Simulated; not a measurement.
We consider 1T (CdI2-type) HfS2, described by r²SCAN-D4 (PAW).

Run with plane-wave cutoff 560 eV, 12×12×6 k mesh (along the axes of the cell as run), Fermi–Dirac smearing 0.01 eV, scalar-relativistic PAW data made under PBE.

Properties against volume:

Shape and atoms are relaxed at each volume.

| V (Å³/atom) | P (GPa) | direct gap at Γ (eV) | smallest gap on the k mesh (eV) | c (Å) |
|---|---|---|---|---|
| 21.860 | 1.28 | 2.177 | 1.254 | 5.788 |
| 22.316 | 0.56 | 2.250 | 1.344 | 5.872 |
| 22.771 | 0.01 | 2.326 | 1.431 | 5.963 |
| 23.227 | -0.39 | 2.401 | 1.511 | 6.060 |
| 23.682 | -0.66 | 2.406 | 1.570 | 6.161 |

The fundamental gap (1.43 eV at the equilibrium volume, with added k points) lies elsewhere than Γ–Γ.

Measured, for comparison: band gap 1.8 eV (temperature not stated, not corrected to a static lattice, fundamental, indirect, our sources range from 1.80 to 1.96; as tabulated in Rybak et al. (2022), arXiv:2210.12074).

Note: the bulk modulus comes from volumes at which shape and atoms were relaxed.

Spin–orbit coupling is not included.
